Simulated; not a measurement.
**H₃S+ (triplet): correlated methods under varied settings at a displaced geometry (v1)**

What do other methods and options give for H₃S+ (triplet) at this geometry, and how long do they take?

Method: the settings change from run to run; program: unnamed code, Gaussian basis.

16 further runs of the same task are left out: 7 that didn't finish, 9 set aside as unsound or not needed. Runs told in other sessions of the task aren't counted.

## 1. The geometry

The geometry is a PBE0/def2-TZVP stationary point (not a proven minimum) with its atoms shifted at random (size 0.040 Å).

4 atoms, charge 1, spin multiplicity 3.

Atoms are counted from 1 here; the program's logs count them from 0.

Bond lengths: S1–H2 1.341 Å, S1–H3 1.468 Å, S1–H4 1.545 Å. Angles: H2–S1–H3 88.7°, H2–S1–H4 90.2°, H3–S1–H4 178.9°.

Geometry (Å):

```xyz
4

S     0.0003   -0.0393    0.0026
H    -0.0006    1.3020   -0.0086
H     0.0474    0.0058    1.4689
H    -0.0554   -0.0571   -1.5415
```

## 2. MP2 on ROHF/def2-mTZVP

The input, in.yaml:

```yaml
crystal:
  periodic: [false, false, false]
  atoms:
    - {symbol: S, position_ang: [0.000269, -0.039316, 0.002553]}
    - {symbol: H, position_ang: [-0.000565, 1.302022, -0.008600]}
    - {symbol: H, position_ang: [0.047399, 0.005763, 1.468914]}
    - {symbol: H, position_ang: [-0.055378, -0.057052, -1.541538]}
basis:
  gaussian: {orbitals: def2-mTZVP}
total_charge: 1
magnetization: {spin_polarized: false, initial_magnetization: 2}
correlation: {method: mp2, electrons: outside_noble_gas}
output: {forces: true}
```

Started as:

```sh
$ dft run in.yaml --threads 1 --pin off --events-out ev --progress --plain --max-ram 2393MiB
```

Standard output:

```text
Functional definition: HF
  name "HF"
  cite "Fock, Z. Phys. 61, 126 (1930) doi:10.1007/BF01340294"
  parent pbe
  exchange = exact_x
  correlation = 0
303 factors; integrals over basis functions are off by at most 8.5e-4 eV
mean field evaluation 1: about -10851.4639 eV, gradient 9.3e0 eV
mean field evaluation 2: about -10851.4661 eV, gradient 9.3e0 eV
mean field evaluation 4: about -10851.9384 eV, gradient 7.8e-1 eV
mean field evaluation 8: about -10851.9485 eV, gradient 1.6e-2 eV
mean field -10851.94851037 eV, -398.8017520410 hartree, gradient 1.7e-6 eV, S^2 2.000000; 0 other end points of the search recorded, 0 dependent functions left out
mean field evaluation 16: about -10852.2857 eV, gradient 1.4e0 eV
5 core orbitals not correlated: weight in the atoms' cores, before any rotation towards them, 1.000 or more for the frozen orbitals, at most 0.000 for the correlated occupied ones
reference -10851.94851037 eV, -398.8017520410 hartree; 5, 3 occupied and 21, 23 virtual orbitals, 303 factors
second order -3.17862139 eV of doubles, -0.18988779 eV of singles
the calculation of the forces begins
Total energy: -10855.31701954 eV, -398.9255424700 hartree
Atom 0 at     0.000269    -0.039316     0.002553 Å, force    -0.015981    -0.291833     0.128303 eV/Å
Atom 1 at    -0.000565     1.302022    -0.008600 Å, force    -0.004808     0.441103    -0.139541 eV/Å
Atom 2 at     0.047399     0.005763     1.468914 Å, force     0.027758    -0.126605     0.506226 eV/Å
Atom 3 at    -0.055378    -0.057052    -1.541538 Å, force    -0.006970    -0.022665    -0.494988 eV/Å
Dipole moment:     0.000965     0.240884     0.036141 e Å
```

Run time: 0.24 s. Hardware: 1 thread of Arm Neoverse V1, shared host.

## 3. CCSDT(Q)/B on ROHF/6-31G

in.yaml: that of step 2 with these lines changed.

```diff
@@ -8,6 +8,8 @@
 basis:
-  gaussian: {orbitals: def2-mTZVP}
+  gaussian: {orbitals: 6-31G}
 total_charge: 1
 magnetization: {spin_polarized: false, initial_magnetization: 2}
-correlation: {method: mp2, electrons: outside_noble_gas}
-output: {forces: true}
+hamiltonian: {pseudopotentials: {relativity: none}}
+correlation: {method: ccsdt_q_b, electrons: valence}
+accuracy: high
+scf: {lower_state_search: light}
```

The command is unchanged.

Standard output:

```text
Functional definition: HF
  name "HF"
  cite "Fock, Z. Phys. 61, 126 (1930) doi:10.1007/BF01340294"
  parent pbe
  exchange = exact_x
  correlation = 0
400 factors; integrals over basis functions are off by at most 3.7e-9 eV
mean field evaluation 1: about -10849.0894 eV, gradient 8.1e0 eV
mean field evaluation 2: about -10849.0959 eV, gradient 8.1e0 eV
mean field evaluation 4: about -10849.4073 eV, gradient 4.7e-1 eV
mean field evaluation 8: about -10849.4215 eV, gradient 2.9e-2 eV
mean field evaluation 16: about -10849.3848 eV, gradient 1.2e0 eV
mean field -10849.42147356 eV, -398.7088851515 hartree, gradient 2.8e-8 eV, S^2 2.000000; 0 other end points of the search recorded, 0 dependent functions left out
5 core orbitals not correlated: weight in the atoms' cores, before any rotation towards them, 1.000 or more for the frozen orbitals, at most 0.000 for the correlated occupied ones
reference -10849.42147356 eV, -398.7088851515 hartree; 5, 3 occupied and 9, 11 virtual orbitals, 400 factors
second order -1.50751335 eV of doubles, -0.13064486 eV of singles
cycle   1  -2.00784154 eV  change   -3.6e-1 eV  update   5.6e-2
cycle   2  -2.21901570 eV  change   -2.1e-1 eV  update   2.6e-2
cycle   3  -2.24049797 eV  change   -2.1e-2 eV  update   9.1e-3
cycle   4  -2.24521474 eV  change   -4.7e-3 eV  update   3.6e-3
cycle   5  -2.24480282 eV  change    4.1e-4 eV  update   1.0e-3
cycle   6  -2.24472488 eV  change    7.8e-5 eV  update   3.3e-4
cycle   7  -2.24475905 eV  change   -3.4e-5 eV  update   9.1e-5
cycle   8  -2.24471814 eV  change    4.1e-5 eV  update   3.1e-5
cycle   9  -2.24471062 eV  change    7.5e-6 eV  update   1.2e-5
cycle  10  -2.24471837 eV  change   -7.7e-6 eV  update   4.8e-6
cycle  11  -2.24471890 eV  change   -5.3e-7 eV  update   1.9e-6
cycle  12  -2.24471850 eV  change    4.0e-7 eV  update   6.3e-7
cycle  13  -2.24471806 eV  change    4.3e-7 eV  update   2.4e-7
cycle  14  -2.24471822 eV  change   -1.5e-7 eV  update   9.4e-8
cycle  15  -2.24471829 eV  change   -7.7e-8 eV  update   3.6e-8
cycle  16  -2.24471828 eV  change    1.6e-8 eV  update   1.8e-8
cycle  17  -2.24471820 eV  change    8.0e-8 eV  update   3.6e-8
cycle  18  -2.24471816 eV  change    4.0e-8 eV  update   1.4e-8
cycle  19  -2.24471815 eV  change    8.8e-9 eV  update   5.1e-9
cycle  20  -2.24471815 eV  change   9.2e-11 eV  update   2.2e-9
cycle  21  -2.24471815 eV  change  -9.3e-10 eV  update  9.5e-10
cycle  22  -2.24471815 eV  change  -1.6e-10 eV  update  3.8e-10
perturbative correction -0.00066161 eV, -0.0000243139 hartree
Total energy: -10851.66685333 eV, -398.7914013359 hartree
```

Run time: 0.87 s. Hardware: 1 thread of Arm Neoverse V1, shared host.

From the report: correlation -2.2454 eV; T1 0.027; largest double amplitude 0.12.

## 4. CISD/6-31G

in.yaml: that of step 3 with these lines changed.

```diff
@@ -11,5 +11,3 @@
 magnetization: {spin_polarized: false, initial_magnetization: 2}
-hamiltonian: {pseudopotentials: {relativity: none}}
-correlation: {method: ccsdt_q_b, electrons: valence}
-accuracy: high
-scf: {lower_state_search: light}
+correlation: {active_space: {ras: {orbitals: [3, 2, 9], electrons: 8, max_holes: 2, max_particles: 2}, fixed_orbitals: true}}
+scf: {lower_state_search: off}
```

Same command.

Standard output:

```text
Functional definition: HF
  name "HF"
  cite "Fock, Z. Phys. 61, 126 (1930) doi:10.1007/BF01340294"
  parent pbe
  exchange = exact_x
  correlation = 0
these checks for a lower state are left out or cut short: stability, starts, cluster_reference, orbital_swaps, neighbouring_geometries, increment
236 factors; integrals over basis functions are off by at most 3.2e-4 eV
mean field evaluation 1: about -10849.0892 eV, gradient 8.1e0 eV
mean field evaluation 2: about -10849.0956 eV, gradient 8.1e0 eV
mean field evaluation 4: about -10849.4070 eV, gradient 4.7e-1 eV
mean field evaluation 8: about -10849.4212 eV, gradient 1.9e-2 eV
mean field -10849.42123734 eV, -398.7088764703 hartree, gradient 1.0e-6 eV, S^2 2.000000; 0 other end points of the search recorded, 0 dependent functions left out
reference -10849.42123734 eV, -398.7088764703 hartree; 10, 8 occupied and 9, 11 virtual orbitals, 236 factors
state -10851.57830193 eV, -398.7881471321 hartree
Total energy: -10851.57830193 eV, -398.7881471321 hartree
Checks for a lower state left out: stability, starts, cluster_reference, orbital_swaps, neighbouring_geometries, increment
```

Wall time 0.21 s (1 thread of Arm Neoverse V1, shared host).

From the report: 7,162 determinants.

## 5. CASSCF(4,4)/def2-mTZVP

The input, in.yaml:

```yaml
crystal:
  periodic: [false, false, false]
  atoms:
    - {symbol: S, position_ang: [0.000269, -0.039316, 0.002553]}
    - {symbol: H, position_ang: [-0.000565, 1.302022, -0.008600]}
    - {symbol: H, position_ang: [0.047399, 0.005763, 1.468914]}
    - {symbol: H, position_ang: [-0.055378, -0.057052, -1.541538]}
basis:
  gaussian: {orbitals: def2-mTZVP}
total_charge: 1
magnetization: {spin_polarized: false, initial_magnetization: 2}
correlation: {active_space: {window: {electrons: 4, orbitals: 4}}}
output: {forces: true}
```

Same command.

Standard output:

```text
Functional definition: HF
  name "HF"
  cite "Fock, Z. Phys. 61, 126 (1930) doi:10.1007/BF01340294"
  parent pbe
  exchange = exact_x
  correlation = 0
303 factors; integrals over basis functions are off by at most 8.5e-4 eV
mean field evaluation 1: about -10851.4639 eV, gradient 9.3e0 eV
mean field evaluation 2: about -10851.4661 eV, gradient 9.3e0 eV
mean field evaluation 4: about -10851.9384 eV, gradient 7.8e-1 eV
mean field evaluation 8: about -10851.9485 eV, gradient 1.6e-2 eV
mean field -10851.94851037 eV, -398.8017520410 hartree, gradient 1.7e-6 eV, S^2 2.000000; 0 other end points of the search recorded, 0 dependent functions left out
reference -10851.94851037 eV, -398.8017520410 hartree; 10, 8 occupied and 21, 23 virtual orbitals, 303 factors
state -10852.67714732 eV, -398.8285289553 hartree
the calculation of the forces begins
Total energy: -10852.67714732 eV, -398.8285289553 hartree
Atom 0 at     0.000269    -0.039316     0.002553 Å, force    -0.014428     0.027737     0.153750 eV/Å
Atom 1 at    -0.000565     1.302022    -0.008600 Å, force    -0.004920     0.063401    -0.143038 eV/Å
Atom 2 at     0.047399     0.005763     1.468914 Å, force     0.036262    -0.094216     0.765062 eV/Å
Atom 3 at    -0.055378    -0.057052    -1.541538 Å, force    -0.016915     0.003078    -0.775773 eV/Å
Dipole moment:     0.000977     0.239739     0.033505 e Å
```

It took 0.36 s on 1 thread of Arm Neoverse V1, shared host.

From the report: 36 determinants; active occupations 1.96, 1.00, 1.00, 0.04.

## 6. HF (ROHF)/6-31G

in.yaml: that of step 5 with these lines changed.

```diff
@@ -8,6 +8,6 @@
 basis:
-  gaussian: {orbitals: def2-mTZVP}
+  gaussian: {orbitals: 6-31G}
 total_charge: 1
 magnetization: {spin_polarized: false, initial_magnetization: 2}
-correlation: {active_space: {window: {electrons: 4, orbitals: 4}}}
-output: {forces: true}
+hamiltonian: {xc: hf}
+output: {forces: true, orbitals: {seedname: orbitals}}
```

Launched as before.

Standard output:

```text
Functional definition: HF
  name "HF"
  cite "Fock, Z. Phys. 61, 126 (1930) doi:10.1007/BF01340294"
  parent pbe
  exchange = exact_x
  correlation = 0
236 factors; integrals over basis functions are off by at most 3.2e-4 eV
mean field evaluation 1: about -10849.0892 eV, gradient 8.1e0 eV
mean field evaluation 2: about -10849.0956 eV, gradient 8.1e0 eV
mean field evaluation 4: about -10849.4070 eV, gradient 4.7e-1 eV
mean field evaluation 8: about -10849.4212 eV, gradient 1.9e-2 eV
mean field -10849.42123734 eV, -398.7088764703 hartree, gradient 8.4e-5 eV, S^2 2.000000; 0 other end points of the search recorded, 0 dependent functions left out
the calculation of the forces begins
reference -10849.42123734 eV, -398.7088764703 hartree; 10, 8 occupied and 9, 11 virtual orbitals, 236 factors
Total energy: -10849.42123734 eV, -398.7088764703 hartree
Atom 0 at     0.000269    -0.039316     0.002553 Å, force     0.049774     0.065148     1.993922 eV/Å
Atom 1 at    -0.000565     1.302022    -0.008600 Å, force    -0.008620     0.606478    -0.281638 eV/Å
Atom 2 at     0.047399     0.005763     1.468914 Å, force     0.024838    -0.448927     0.417387 eV/Å
Atom 3 at    -0.055378    -0.057052    -1.541538 Å, force    -0.065991    -0.222700    -2.129671 eV/Å
Dipole moment:     0.004494     0.327931     0.135589 e Å
```

Wall time 0.15 s (1 thread of Arm Neoverse V1, shared host).

[end of part 1 of 2]
